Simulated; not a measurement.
# C3H6F2: single points with varied inputs, part 2 of 2

Gaussian basis; the settings change from run to run.

### 9 HF/def2-SVP

This run has the search for lower states set to off.

Contents of in.yaml:

```yaml
crystal:
  periodic: [false, false, false]
  atoms:
    - {symbol: F, position_ang: [-0.677263, 0.760756, -1.724400]}
    - {symbol: C, position_ang: [0.266101, 0.999773, -0.736842]}
    - {symbol: C, position_ang: [0.576061, -0.281549, -0.003824]}
    - {symbol: C, position_ang: [-0.609880, -0.837700, 0.744118]}
    - {symbol: F, position_ang: [-0.990531, 0.043170, 1.744874]}
    - {symbol: H, position_ang: [1.159308, 1.402349, -1.222291]}
    - {symbol: H, position_ang: [-0.145983, 1.752997, -0.060057]}
    - {symbol: H, position_ang: [0.925354, -1.033764, -0.718653]}
    - {symbol: H, position_ang: [1.394414, -0.095378, 0.699350]}
    - {symbol: H, position_ang: [-1.467288, -0.975521, 0.079998]}
    - {symbol: H, position_ang: [-0.364893, -1.792031, 1.218227]}
basis:
  gaussian: {orbitals: def2-SVP}
hamiltonian: {xc: {name: HF}}
scf: {lower_state_search: off}
output: {forces: true}
```

Started as:

```console
> dft run in.yaml --threads 4 --pin off --events-out ev --progress --plain --max-ram 10444MiB
```

Log:

```text
Functional definition: HF
  name "HF"
  cite "Fock, Z. Phys. 61, 126 (1930) doi:10.1007/BF01340294"
  parent pbe
  exchange = exact_x
  correlation = 0
these checks for a lower state are left out or cut short: stability, starts, cluster_reference, orbital_swaps, neighbouring_geometries, increment
1006 factors; integrals over basis functions are off by at most 1.3e-3 eV
mean field evaluation 1: about -8588.7634 eV, gradient 3.1e1 eV
mean field evaluation 2: about -8588.8874 eV, gradient 3.1e1 eV
mean field evaluation 4: about -8591.1713 eV, gradient 3.7e0 eV
mean field evaluation 8: about -8591.2074 eV, gradient 1.6e-1 eV
mean field -8591.20751782 eV, -315.7210529504 hartree, gradient 1.6e-6 eV, S^2 0.000000; 0 other end points of the search recorded, 0 dependent functions left out
the calculation of the forces begins
reference -8591.20751782 eV, -315.7210529504 hartree; 21, 21 occupied and 79, 79 virtual orbitals, 1006 factors
Total energy: -8591.20751782 eV, -315.7210529504 hartree
Atom 0 at    -0.677263     0.760756    -1.724400 Å, force     0.520117     0.090645     0.581996 eV/Å
Atom 1 at     0.266101     0.999773    -0.736842 Å, force    -0.379945     0.194938    -0.513166 eV/Å
Atom 2 at     0.576061    -0.281549    -0.003824 Å, force     0.093955    -0.045575    -0.000966 eV/Å
Atom 3 at    -0.609880    -0.837700     0.744118 Å, force    -0.380043     0.173559     0.520806 eV/Å
Atom 4 at    -0.990531     0.043170     1.744874 Å, force     0.241551    -0.459909    -0.589604 eV/Å
Atom 5 at     1.159308     1.402349    -1.222291 Å, force    -0.150062    -0.055350     0.052293 eV/Å
Atom 6 at    -0.145983     1.752997    -0.060057 Å, force     0.065949    -0.126086    -0.128375 eV/Å
Atom 7 at     0.925354    -1.033764    -0.718653 Å, force    -0.033627     0.060954     0.047938 eV/Å
Atom 8 at     1.394414    -0.095378     0.699350 Å, force    -0.069492    -0.010982    -0.046910 eV/Å
Atom 9 at    -1.467288    -0.975521     0.079998 Å, force     0.141915     0.025338     0.126298 eV/Å
Atom 10 at    -0.364893    -1.792031     1.218227 Å, force    -0.050319     0.152468    -0.050310 eV/Å
Dipole moment:     0.432618    -0.209724    -0.004313 e Å
Checks for a lower state left out: stability, starts, cluster_reference, orbital_swaps, neighbouring_geometries, increment
```

Run time: 0.4 s. Hardware: 4 threads of Arm Neoverse V2, shared host.

Largest force 0.786 eV/Å, dipole 2.31 D.

### 10 r2SCAN50/x2c-TZVPPall

This run has D4 dispersion.

Changes to in.yaml since step 9:

```diff
@@ -15,5 +15,4 @@
 basis:
-  gaussian: {orbitals: def2-SVP}
-hamiltonian: {xc: {name: HF}}
-scf: {lower_state_search: off}
+  gaussian: {orbitals: x2c-TZVPPall}
+hamiltonian: {xc: {name: r2SCAN50}, dispersion: d4}
 output: {forces: true}
```

Launched as before.

Log:

```text
Functional definition: r2SCAN50
  name "r2SCAN50"
  cite "Bursch, Neugebauer, Ehlert & Grimme, J. Chem. Phys. 156, 134105 (2022) doi:10.1063/5.0086040"
  cite "Furness, Kaplan, Ning, Perdew & Sun, J. Phys. Chem. Lett. 11, 8208 (2020) doi:10.1021/acs.jpclett.0c02405"
  cite "Furness, Kaplan, Ning, Perdew & Sun, J. Phys. Chem. Lett. 11, 9248 (2020) doi:10.1021/acs.jpclett.0c03077"
  parent r2scan
  parameter a = 0.5
  parameter k0 = 0.174
  parameter k1 = 0.065
  parameter a1 = 4.9479
  exchange = (1 - a)*r2scan_x(k0 = k0, k1 = k1, a1 = a1) + a*exact_x
  correlation = r2scan_c
1367 factors; their error is unknown
mean field evaluation 1: about -8642.9592 eV, gradient 3.9e1 eV
mean field evaluation 2: about -8644.4382 eV, gradient 2.9e1 eV
mean field evaluation 4: about -8646.0000 eV, gradient 1.2e0 eV
mean field evaluation 8: about -8646.0490 eV, gradient 6.3e-2 eV
mean field -8646.04895769 eV, -317.7364386925 hartree, gradient 6.3e-5 eV, S^2 0.000000; 0 other end points of the search recorded, 0 dependent functions left out
the calculation of the forces begins
reference -8646.04896364 eV, -317.7364389114 hartree; 21, 21 occupied and 218, 218 virtual orbitals, 1367 factors
Total energy: -8646.09936728 eV, -317.7382912107 hartree
Relativity: scalar
Atom 0 at    -0.677263     0.760756    -1.724400 Å, force     0.474931     0.084896     0.512796 eV/Å
Atom 1 at     0.266101     0.999773    -0.736842 Å, force    -0.178129     0.040343    -0.174091 eV/Å
Atom 2 at     0.576061    -0.281549    -0.003824 Å, force     0.043289    -0.021010    -0.000456 eV/Å
Atom 3 at    -0.609880    -0.837700     0.744118 Å, force    -0.139178     0.113548     0.177311 eV/Å
Atom 4 at    -0.990531     0.043170     1.744874 Å, force     0.219198    -0.421417    -0.519731 eV/Å
Atom 5 at     1.159308     1.402349    -1.222291 Å, force    -0.331309    -0.150922     0.144048 eV/Å
Atom 6 at    -0.145983     1.752997    -0.060057 Å, force     0.112313    -0.273230    -0.249831 eV/Å
Atom 7 at     0.925354    -1.033764    -0.718653 Å, force    -0.129497     0.238023     0.222908 eV/Å
Atom 8 at     1.394414    -0.095378     0.699350 Å, force    -0.270687    -0.044041    -0.218917 eV/Å
Atom 9 at    -1.467288    -0.975521     0.079998 Å, force     0.288095     0.079143     0.245834 eV/Å
Atom 10 at    -0.364893    -1.792031     1.218227 Å, force    -0.089025     0.354667    -0.139872 eV/Å
Dipole moment:     0.401139    -0.194464    -0.004000 e Å
```

Wall time 4.5 s (4 threads of Arm Neoverse V2, shared host); peak memory 0.66 GiB.

Largest force 0.704 eV/Å, dipole 2.14 D.

### 11 The runs in one table

```csv
level,charge,multiplicity,geometry,functions,energy (eV),time
B3LYP5/ANO-RCC-VTZP,0,1,"relaxed, point charge",234,-8648.576,4.8 s
PBE/cc-pVDZ,0,1,relaxed,100,-8633.164,0.6 s
PBE0/cc-pVTZ,0,1,relaxed,234,-8636.656,1.6 s
B3LYP/def2-mTZVPP,0,1,relaxed,135,-8646.483,3.3 s
PBE-QIDH/def2-TZVPD,0,1,"relaxed, point charge",245,-8635.843,20 s
B3LYP5/6-31G*,0,3,relaxed,87,-8628.344,12 s
SPW92/6-31G*,0,1,"relaxed, point charge",87,-8577.179,1.1 s
HF/def2-SVP,0,1,relaxed,100,-8591.208,0.4 s
r2SCAN50/x2c-TZVPPall,0,1,relaxed,239,-8646.099,4.5 s
```

### 12 What came out

What follows sums up all 2 parts.

| quantity | value |
| --- | --- |
| runs | 9 |
| quickest | HF/def2-SVP, 0.4 s |
| slowest | PBE-QIDH/def2-TZVPD, 20 s |
| spread of total energies, same state and geometry | 55.3 eV |
| dipole, same state and geometry | 1.72 to 2.31 D |

What this shows: PBE-QIDH/def2-TZVPD took 49 times as long as HF/def2-SVP. The jobs differ in tasks and options as well as level. At the PBE0-D4/def2-TZVP geometry and in the same state, runs without warnings or point charges leave forces up to 0.85 eV/Å (B3LYP/def2-mTZVPP). At that geometry and state the dipole changes by 34 % between the lowest and highest value.
